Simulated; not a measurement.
**LiNa− (doublet): one geometry, many settings at distance Li1–Na2 = 3.318 Å**

What do other methods and options give for LiNa− (doublet) at this geometry, and how long do they take?

Program: an electronic-structure code, Gaussian basis. Level of theory: the settings change from run to run. These are calculated values, not measurements.

38 further runs of the same task are left out: 20 for a known fault of the program, 11 that didn't finish, 7 set aside as unsound or not needed.

## (1) The geometry

The geometry derives from a PBE0/def2-TZVPD stationary point (not a proven minimum). One bond is set to the value named and the two fragments are kept rigid.

2 atoms, charge -1, spin multiplicity 2.

Atoms are counted from 1 here; the program's logs count them from 0.

No contacts short enough for the rule that draws bonds.

## (2) MRCISD+Q(relaxed)(1,5)/def2-SVP

File in.yaml:

```yaml
crystal:
  periodic: [false, false, false]
  atoms:
    - {symbol: Li, position_ang: [0.000000, 0.000000, 0.000000]}
    - {symbol: Na, position_ang: [0.000000, 0.000000, 3.318000]}
basis:
  gaussian: {orbitals: def2-SVP}
total_charge: -1
magnetization: {spin_polarized: false, initial_magnetization: 1}
correlation: {method: fic_mrcisd_q_relaxed, electrons: valence, active_space: {window: {electrons: 1, orbitals: 5}}}
accuracy: high
```

Launch:

```bash
dft run in.yaml --threads 1 --pin off --events-out ev --progress --plain --max-ram 2393MiB
```

The log of the run, shortened:

```text
Functional definition: HF
  name "HF"
  cite "Fock, Z. Phys. 61, 126 (1930) doi:10.1007/BF01340294"
  parent pbe
[...]
446 factors; integrals over basis functions are off by at most 3.2e-9 eV
[...]
mean field -4604.72206663 eV, -169.2204147559 hartree, gradient 7.2e-8 eV, S^2 0.750000; 6 other end points of the search recorded, 0 dependent functions left out
reference -4604.72206663 eV, -169.2204147559 hartree; 8, 7 occupied and 16, 17 virtual orbitals, 446 factors
state -4604.72206663 eV, -169.2204147559 hartree
contracted CI cycle   1: correlation 0.00000000 eV, 0.0000000000 hartree, residual 4.67e0 eV
contracted CI cycle   2: correlation -0.86671589 eV, -0.0318512213 hartree, residual 1.64e0 eV
contracted CI cycle   3: correlation -1.01278754 eV, -0.0372192556 hartree, residual 6.88e-1 eV
contracted CI cycle   4: correlation -1.04171673 eV, -0.0382823837 hartree, residual 3.55e-1 eV
contracted CI cycle   5: correlation -1.04856348 eV, -0.0385339972 hartree, residual 1.27e-1 eV
contracted CI cycle   6: correlation -1.05003063 eV, -0.0385879139 hartree, residual 8.50e-2 eV
contracted CI cycle   7: correlation -1.05055989 eV, -0.0386073640 hartree, residual 5.11e-2 eV
contracted CI cycle   8: correlation -1.05072127 eV, -0.0386132946 hartree, residual 2.34e-2 eV
contracted CI cycle   9: correlation -1.05075601 eV, -0.0386145712 hartree, residual 1.32e-2 eV
contracted CI cycle  10: correlation -1.05076267 eV, -0.0386148160 hartree, residual 5.46e-3 eV
[...]
contracted CI cycle   9: correlation -1.05101423 eV, -0.0386240606 hartree, residual 1.05e-2 eV
contracted CI cycle  10: correlation -1.05101812 eV, -0.0386242037 hartree, residual 4.75e-3 eV
contracted CI cycle  11: correlation -1.05101893 eV, -0.0386242333 hartree, residual 2.18e-3 eV
contracted CI cycle  12: correlation -1.05101910 eV, -0.0386242395 hartree, residual 9.26e-4 eV
contracted CI cycle  13: correlation -1.05101913 eV, -0.0386242408 hartree, residual 3.68e-4 eV
contracted CI cycle  14: correlation -1.05101914 eV, -0.0386242409 hartree, residual 1.50e-4 eV
contracted CI cycle  15: correlation -1.05101914 eV, -0.0386242410 hartree, residual 5.32e-5 eV
contracted CI cycle  16: correlation -1.05101914 eV, -0.0386242410 hartree, residual 1.96e-5 eV
contracted CI cycle  17: correlation -1.05101914 eV, -0.0386242410 hartree, residual 6.47e-6 eV
contracted CI cycle  18: correlation -1.05101914 eV, -0.0386242410 hartree, residual 3.78e-6 eV
contracted CI cycle  19: correlation -1.05101914 eV, -0.0386242410 hartree, residual 2.01e-6 eV
contracted CI cycle  20: correlation -1.05101914 eV, -0.0386242410 hartree, residual 1.12e-6 eV
contracted CI cycle  21: correlation -1.05101914 eV, -0.0386242410 hartree, residual 6.71e-7 eV
contracted CI cycle  22: correlation -1.05101914 eV, -0.0386242410 hartree, residual 2.12e-7 eV
state -4604.71514845 eV, -169.2201605174 hartree; corrected -4605.94721262 eV, -169.2654380405 hartree
state -4604.72206663 eV, -169.2204147559 hartree; corrected -4605.97518507 eV, -169.2664660092 hartree
WARN: 4 active orbitals are nearly empty or full. The corrections depend on them more than the energy does, and are more stable in an active space without them
Total energy: -4605.97518507 eV, -169.2664660092 hartree
```

It took 1.9 s on 1 thread of Arm Neoverse V1, shared host.

From the report: 3 determinants; active occupations 1.00, 0.00, 0.00, 0.00, 0.00. The report marks this result as in doubt.

## (3) CCSD on ROHF/cc-pVTZ-DK

File in.yaml:

```yaml
crystal:
  periodic: [false, false, false]
  atoms:
    - {symbol: Li, position_ang: [0.000000, 0.000000, 0.000000]}
    - {symbol: Na, position_ang: [0.000000, 0.000000, 3.318000]}
basis:
  gaussian: {orbitals: cc-pVTZ-DK}
total_charge: -1
magnetization: {spin_polarized: false, initial_magnetization: 1}
hamiltonian: {pseudopotentials: {relativity: scalar}}
correlation: {method: ccsd, electrons: outside_noble_gas}
accuracy: high
```

The command is unchanged.

The log of the run, shortened:

```text
Functional definition: HF
  name "HF"
  cite "Fock, Z. Phys. 61, 126 (1930) doi:10.1007/BF01340294"
  parent pbe
[...]
842 factors; integrals over basis functions are off by at most 3.6e-9 eV
[...]
mean field -4612.51086573 eV, -169.5066478436 hartree, gradient 2.3e-8 eV, S^2 0.750000; 22 other end points of the search recorded, 0 dependent functions left out
[...]
determinant -4612.51086573 eV, -169.5066478436 hartree, with singles and doubles -4613.57347588 eV, -169.5456980461 hartree
determinant -4612.50998528 eV, -169.5066154876 hartree, with singles and doubles -4613.59083507 eV, -169.5463359846 hartree
determinant -4612.45426200 eV, -169.5045676946 hartree, with singles and doubles -4613.61491593 eV, -169.5472209400 hartree
determinant -4611.77446227 eV, -169.4795855154 hartree, with singles and doubles -4612.84159505 eV, -169.5188019218 hartree
[...]
determinant -4609.36323349 eV, -169.3909744921 hartree, with singles and doubles -4611.43800814 eV, -169.4672210543 hartree
determinant -4612.51086573 eV, -169.5066478436 hartree, with singles and doubles -4613.54924724 eV, -169.5448076600 hartree
determinant -4612.50998528 eV, -169.5066154876 hartree, with singles and doubles -4613.56040024 eV, -169.5452175253 hartree
determinant -4612.45426200 eV, -169.5045676946 hartree, with singles and doubles -4613.55682825 eV, -169.5450862572 hartree
6 core orbitals not correlated: weight in the atoms' cores, before any rotation towards them, 1.000 or more for the frozen orbitals, at most 0.000 for the correlated occupied ones
reference -4612.45426200 eV, -169.5045676946 hartree; 2, 1 occupied and 56, 57 virtual orbitals, 842 factors
second order -0.72547692 eV of doubles, -0.05635458 eV of singles
cycle   1  -1.10256574 eV  change    5.2e-7 eV  update   3.1e-6
[...]
cycle  21  -1.10256445 eV  change  -2.7e-11 eV  update  1.5e-10
Total energy: -4613.55682645 eV, -169.5450861907 hartree
Relativity: scalar
```

Run time: 12 s. Hardware: 1 thread of Arm Neoverse V1, shared host; peak memory 0.27 GiB.

From the report: correlation -1.1026 eV; T1 0.068; largest double amplitude 0.10.

## (4) BCCD on ROHF/def2-SVP

File in.yaml:

```yaml
crystal:
  periodic: [false, false, false]
  atoms:
    - {symbol: Li, position_ang: [0.000000, 0.000000, 0.000000]}
    - {symbol: Na, position_ang: [0.000000, 0.000000, 3.318000]}
basis:
  gaussian: {orbitals: def2-SVP}
total_charge: -1
magnetization: {spin_polarized: false, initial_magnetization: 1}
correlation: {method: bccd, electrons: all}
```

The command is unchanged.

The log of the run, shortened:

```text
Functional definition: HF
  name "HF"
  cite "Fock, Z. Phys. 61, 126 (1930) doi:10.1007/BF01340294"
  parent pbe
[...]
264 factors; integrals over basis functions are off by at most 2.7e-4 eV
[...]
mean field -4604.72204640 eV, -169.2204140125 hartree, gradient 5.9e-6 eV, S^2 0.750000; 14 other end points of the search recorded, 0 dependent functions left out
[...]
determinant -4604.72204640 eV, -169.2204140125 hartree, with singles and doubles -4605.80144250 eV, -169.2600810874 hartree
determinant -4604.71512265 eV, -169.2201595692 hartree, with singles and doubles -4605.79026919 eV, -169.2596704761 hartree
determinant -4604.69480812 eV, -169.2194130243 hartree, with singles and doubles -4605.80247866 eV, -169.2601191658 hartree
determinant -4603.47093282 eV, -169.1744364363 hartree, with singles and doubles -4604.76947005 eV, -169.2221567997 hartree
[...]
determinant -4601.92363675 eV, -169.1175743547 hartree, with singles and doubles -4602.93143336 eV, -169.1546101970 hartree
determinant -4601.33595623 eV, -169.0959774939 hartree, with singles and doubles -4603.01351372 eV, -169.1576265945 hartree
determinant -4604.72204640 eV, -169.2204140125 hartree, with singles and doubles -4605.80477595 eV, -169.2602035894 hartree
determinant -4604.71512265 eV, -169.2201595692 hartree, with singles and doubles -4605.79820862 eV, -169.2599622447 hartree
determinant -4604.69480812 eV, -169.2194130243 hartree, with singles and doubles -4605.80295865 eV, -169.2601368051 hartree
reference -4604.69480812 eV, -169.2194130243 hartree; 8, 7 occupied and 16, 17 virtual orbitals, 264 factors
second order -0.67676810 eV of doubles, -0.05368875 eV of singles
cycle   1  -1.11918946 eV  change   -1.1e-2 eV  update   9.2e-3
[...]
cycle  11  -1.11610095 eV  change   -3.3e-6 eV  update   1.4e-5
Total energy: -4605.81090907 eV, -169.2604289776 hartree
```

Wall time 1.9 s (1 thread of Arm Neoverse V1, shared host).

From the report: correlation -1.1161 eV; largest double amplitude 0.14.

## (5) CCSDT/cc-pVDZ

File in.yaml:

```yaml
crystal:
  periodic: [false, false, false]
  atoms:
    - {symbol: Li, position_ang: [0.000000, 0.000000, 0.000000]}
    - {symbol: Na, position_ang: [0.000000, 0.000000, 3.318000]}
basis:
  gaussian: {orbitals: cc-pVDZ}
total_charge: -1
magnetization: {spin_polarized: true, initial_magnetization: 1}
hamiltonian: {xc: {name: B3LYP}}
correlation: {method: ccsdt, electrons: valence}
```

Launched as before.

The log of the run, shortened:

```text
Functional definition: B3LYP
  name "B3LYP"
  cite "Stephens, Devlin, Chabalowski & Frisch, J. Phys. Chem. 98, 11623 (1994) doi:10.1021/j100096a001"
  cite "Becke, Phys. Rev. A 38, 3098 (1988) doi:10.1103/PhysRevA.38.3098"
  cite "Lee, Yang & Parr, Phys. Rev. B 37, 785 (1988) doi:10.1103/PhysRevB.37.785"
  cite "Vosko, Wilk & Nusair, Can. J. Phys. 58, 1200 (1980) doi:10.1139/p80-159"
[...]
561 factors; integrals over basis functions are off by at most 2.2e-7 eV
[...]
mean field -4621.23412209 eV, -169.8272216017 hartree, gradient 3.5e-6 eV, S^2 0.809014; 10 other end points of the search recorded, 0 dependent functions left out
1 core orbitals not correlated: weight in the atoms' cores, before any rotation towards them, 1.000 or more for the frozen orbitals, at most 0.000 for the correlated occupied ones
reference -4606.67230519 eV, -169.2920847011 hartree; 7, 6 occupied and 24, 25 virtual orbitals, 561 factors
second order -0.63222302 eV of doubles, -0.09770809 eV of singles
cycle   1  -0.88125085 eV  change   -1.5e-1 eV  update   7.9e-2
[...]
cycle  20  -1.08437931 eV  change    7.5e-7 eV  update   1.1e-6
Total energy: -4607.75668450 eV, -169.3319349058 hartree
```

Wall time 13 s (1 thread of Arm Neoverse V1, shared host).

From the report: ⟨S²⟩ of the determinant 0.809 (pure doublet: 0.75); correlation -1.0844 eV; T1 0.020; largest double amplitude 0.15. The orbitals are Kohn-Sham ones, so correlation energy and T1 don't compare with those on Hartree-Fock orbitals.

## (6) HF/def2-TZVP

File in.yaml:

```yaml
crystal:
  periodic: [false, false, false]
  atoms:
    - {symbol: Li, position_ang: [0.000000, 0.000000, 0.000000]}
    - {symbol: Na, position_ang: [0.000000, 0.000000, 3.318000]}
basis:
  gaussian: {orbitals: def2-TZVP}
total_charge: -1
magnetization: {spin_polarized: true, initial_magnetization: 1}
hamiltonian: {xc: hf}
output: {orbitals: {seedname: orbitals}}
```

Same command.

The log of the run:

```text
Functional definition: HF
  name "HF"
  cite "Fock, Z. Phys. 61, 126 (1930) doi:10.1007/BF01340294"
  parent pbe
  exchange = exact_x
  correlation = 0
469 factors; their error is unknown
mean field evaluation 1: about -4606.3199 eV, gradient 1.5e0 eV
mean field evaluation 2: about -4606.4375 eV, gradient 1.1e0 eV
mean field evaluation 4: about -4606.6341 eV, gradient 6.8e-1 eV
mean field evaluation 8: about -4606.7232 eV, gradient 5.3e-2 eV
mean field evaluation 16: about -4606.8583 eV, gradient 8.1e-6 eV
mean field evaluation 32: about -4604.6036 eV, gradient 3.0e0 eV
mean field evaluation 64: about -4606.5441 eV, gradient 2.6e-1 eV
mean field -4606.85834171 eV, -169.2989214171 hartree, gradient 8.1e-6 eV, S^2 1.180449; 1 other end points of the search recorded, 0 dependent functions left out
reference -4606.85834171 eV, -169.2989214171 hartree; 8, 7 occupied and 38, 39 virtual orbitals, 469 factors
Total energy: -4606.85834171 eV, -169.2989214171 hartree
```

Wall time 0.51 s (1 thread of Arm Neoverse V1, shared host).

From the report: ⟨S²⟩ of the determinant 1.180 (pure doublet: 0.75).

## (7) CCSD on ROHF/pcseg-2

File in.yaml:

```yaml
crystal:
  periodic: [false, false, false]
  atoms:
    - {symbol: Li, position_ang: [0.000000, 0.000000, 0.000000]}
    - {symbol: Na, position_ang: [0.000000, 0.000000, 3.318000]}
basis:
  gaussian: {orbitals: pcseg-2}
total_charge: -1
magnetization: {spin_polarized: false, initial_magnetization: 1}
correlation: {method: ccsd, electrons: outside_noble_gas}
scf: {lower_state_search: full}
```

Same command.

The log of the run, shortened:

```text
Functional definition: HF
  name "HF"
  cite "Fock, Z. Phys. 61, 126 (1930) doi:10.1007/BF01340294"
  parent pbe
[...]
324 factors; integrals over basis functions are off by at most 8.9e-4 eV
[...]
mean field -4606.43269451 eV, -169.2832791710 hartree, gradient 2.4e-6 eV, S^2 0.750000; 18 other end points of the search recorded, 0 dependent functions left out
[...]
determinant -4606.43269451 eV, -169.2832791710 hartree, with singles and doubles -4607.40765989 eV, -169.3191084880 hartree
determinant -4606.39891799 eV, -169.2820379067 hartree, with singles and doubles -4607.41282173 eV, -169.3192981821 hartree
determinant -4606.36238109 eV, -169.2806952005 hartree, with singles and doubles -4607.44673622 eV, -169.3205445166 hartree
determinant -4605.38578979 eV, -169.2448061320 hartree, with singles and doubles -4606.38972483 eV, -169.2817000643 hartree
[...]
determinant -4603.43777089 eV, -169.1732177581 hartree, with singles and doubles -4604.12487768 eV, -169.1984684668 hartree
determinant -4603.41060775 eV, -169.1722195312 hartree, with singles and doubles -4604.36189145 eV, -169.2071785620 hartree
determinant -4606.43269451 eV, -169.2832791710 hartree, with singles and doubles -4607.40931263 eV, -169.3191692250 hartree
determinant -4606.39891799 eV, -169.2820379067 hartree, with singles and doubles -4607.41430456 eV, -169.3193526752 hartree
determinant -4606.36238109 eV, -169.2806952005 hartree, with singles and doubles -4607.41437094 eV, -169.3193551144 hartree
6 core orbitals not correlated: weight in the atoms' cores, before any rotation towards them, 1.000 or more for the frozen orbitals, at most 0.000 for the correlated occupied ones
reference -4606.36238109 eV, -169.2806952005 hartree; 2, 1 occupied and 26, 27 virtual orbitals, 324 factors
second order -0.60003751 eV of doubles, -0.06003379 eV of singles
cycle   1  -1.05198990 eV  change   -5.2e-8 eV  update   1.9e-6
Total energy: -4607.41437099 eV, -169.3193551163 hartree
```

It took 1.7 s on 1 thread of Arm Neoverse V1, shared host.

From the report: correlation -1.0520 eV; T1 0.063; largest double amplitude 0.17.

## (8) CISDT/def2-TZVP

File in.yaml:

```yaml
crystal:
  periodic: [false, false, false]
  atoms:
    - {symbol: Li, position_ang: [0.000000, 0.000000, 0.000000]}
    - {symbol: Na, position_ang: [0.000000, 0.000000, 3.318000]}
basis:
  gaussian: {orbitals: def2-TZVP, fitting: {mean_field: def2-universal-jkfit}}
total_charge: -1
magnetization: {spin_polarized: false, initial_magnetization: 1}
correlation: {active_space: {ras: {orbitals: [1, 1, 38], electrons: 3, max_holes: 3, max_particles: 3}, fixed_orbitals: true}}
output: {forces: true}
```

The command is unchanged.

The log of the run, shortened:

```text
Functional definition: HF
  name "HF"
  cite "Fock, Z. Phys. 61, 126 (1930) doi:10.1007/BF01340294"
  parent pbe
[...]
163 factors; integrals over basis functions are off by at most 2.9e0 eV
[...]
mean field -4606.56278322 eV, -169.2880598430 hartree, gradient 5.1e-6 eV, S^2 0.750000; 6 other end points of the search recorded, 0 dependent functions left out
reference -4606.56278322 eV, -169.2880598430 hartree; 8, 7 occupied and 38, 39 virtual orbitals, 163 factors
state -4607.63278545 eV, -169.3273816998 hartree
[...]
Total energy: -4607.63278545 eV, -169.3273816998 hartree
Atom 0 at     0.000000     0.000000     0.000000 Å, force     0.000000    -0.000000    -0.057394 eV/Å
Atom 1 at     0.000000     0.000000     3.318000 Å, force    -0.000000     0.000000     0.057394 eV/Å
Dipole moment:     0.000000     0.000000     0.690735 e Å
```

It took 1.4 s on 1 thread of Arm Neoverse V1, shared host.

From the report: 8,652 determinants.

## (9) BCCD(T)/6-31G

File in.yaml:

```yaml
crystal:
  periodic: [false, false, false]
  atoms:
    - {symbol: Li, position_ang: [0.000000, 0.000000, 0.000000]}
    - {symbol: Na, position_ang: [0.000000, 0.000000, 3.318000]}
basis:
  gaussian: {orbitals: 6-31G}
total_charge: -1
magnetization: {spin_polarized: true, initial_magnetization: 1}
hamiltonian: {xc: {name: r2SCAN}}
correlation: {method: bccd_t, electrons: all, diis_vectors: 1}
output: {forces: true}
```

Same command.

The log of the run, shortened:

```text
Functional definition: r2SCAN
  name "r2SCAN"
  cite "Furness, Kaplan, Ning, Perdew & Sun, J. Phys. Chem. Lett. 11, 8208 (2020) doi:10.1021/acs.jpclett.0c02405"
  cite "Furness, Kaplan, Ning, Perdew & Sun, J. Phys. Chem. Lett. 11, 9248 (2020) doi:10.1021/acs.jpclett.0c03077"
  parent r2scan
[...]
258 factors; integrals over basis functions are off by at most 1.0e-4 eV
[...]
mean field -4619.21054388 eV, -169.7528564743 hartree, gradient 2.0e-6 eV, S^2 0.854649; 11 other end points of the search recorded, 0 dependent functions left out
reference -4606.30012800 eV, -169.2784074416 hartree; 8, 7 occupied and 14, 15 virtual orbitals, 258 factors
second order -0.50534393 eV of doubles, -0.06444711 eV of singles
cycle   1  -0.73861801 eV  change   -1.7e-1 eV  update   8.1e-2
[...]
cycle  41  -0.92506387 eV  change    4.2e-8 eV  update   2.4e-7
perturbative correction -0.01832444 eV, -0.0006734107 hartree
[...]
Total energy: -4607.24351630 eV, -169.3130763223 hartree
Atom 0 at     0.000000     0.000000     0.000000 Å, force     0.000000    -0.000000    -0.044926 eV/Å
Atom 1 at     0.000000     0.000000     3.318000 Å, force     0.000000    -0.000000     0.044926 eV/Å
Dipole moment:    -0.000000     0.000000     0.706729 e Å
```

Wall time 16 s (1 thread of Arm Neoverse V1, shared host).

From the report: ⟨S²⟩ of the determinant 0.855 (pure doublet: 0.75); correlation -0.9434 eV; largest double amplitude 0.16.

## (10) MP2 on ROHF/def2-SVPD

File in.yaml:

```yaml
crystal:
  periodic: [false, false, false]
  atoms:
    - {symbol: Li, position_ang: [0.000000, 0.000000, 0.000000]}
    - {symbol: Na, position_ang: [0.000000, 0.000000, 3.318000]}
basis:
  gaussian: {orbitals: def2-SVPD}
total_charge: -1
magnetization: {spin_polarized: false, initial_magnetization: 1}
correlation: {method: mp2, electrons: outside_noble_gas}
output: {forces: true}
```

Launched as before.

The log of the run, shortened:

```text
Functional definition: HF
  name "HF"
  cite "Fock, Z. Phys. 61, 126 (1930) doi:10.1007/BF01340294"
  parent pbe
[...]
326 factors; integrals over basis functions are off by at most 2.1e-4 eV
[...]
mean field -4604.82327690 eV, -169.2241341647 hartree, gradient 3.1e-6 eV, S^2 0.750000; 13 other end points of the search recorded, 0 dependent functions left out
[...]
6 core orbitals not correlated: weight in the atoms' cores, before any rotation towards them, 1.000 or more for the frozen orbitals, at most 0.000 for the correlated occupied ones
reference -4604.82327690 eV, -169.2241341647 hartree; 2, 1 occupied and 22, 23 virtual orbitals, 326 factors
second order -0.54952378 eV of doubles, -0.01309362 eV of singles
[...]
Total energy: -4605.38589430 eV, -169.2448099728 hartree
Atom 0 at     0.000000     0.000000     0.000000 Å, force     0.000000    -0.000000    -0.079396 eV/Å
Atom 1 at     0.000000     0.000000     3.318000 Å, force    -0.000000     0.000000     0.079396 eV/Å
Dipole moment:     0.000000    -0.000000     1.235396 e Å
```

Run time: 0.64 s. Hardware: 1 thread of Arm Neoverse V1, shared host.

## (11) All runs side by side

 † marks a result that the program doubts.

| level | correlated | functions | energy (eV) | time |
| --- | --- | --- | --- | --- |
| MRCISD+Q(relaxed)(1,5)/def2-SVP † | valence | 24 | -4605.9752 | 1.9 s |
| CCSD on ROHF/cc-pVTZ-DK (relativity set) | outside noble gas | 64 | -4613.5568 | 12 s |
| BCCD on ROHF/def2-SVP | all | 24 | -4605.8109 | 1.9 s |
| CCSDT/cc-pVDZ (on B3LYP orbitals) | valence | 32 | -4607.7567 | 13 s |
| HF/def2-TZVP |  | 46 | -4606.8583 | 0.51 s |
| CCSD on ROHF/pcseg-2 | outside noble gas | 34 | -4607.4144 | 1.7 s |
| CISDT/def2-TZVP | outside noble gas | 46 | -4607.6328 | 1.4 s |
| BCCD(T)/6-31G (on r2SCAN orbitals) | all | 22 | -4607.2435 | 16 s |
| MP2 on ROHF/def2-SVPD | outside noble gas | 30 | -4605.3859 | 0.64 s |

## (12) What came out

| quantity | value |
| --- | --- |
| runs | 9 |
| quickest | HF/def2-TZVP, 0.51 s |
| slowest | BCCD(T)/6-31G (on r2SCAN orbitals), 16 s |

Total energies in different bases, with other cores or another treatment of relativity can't be set against each other. BCCD(T)/6-31G (on r2SCAN orbitals) took 30 times as long as HF/def2-TZVP; the jobs differ in more than the method.
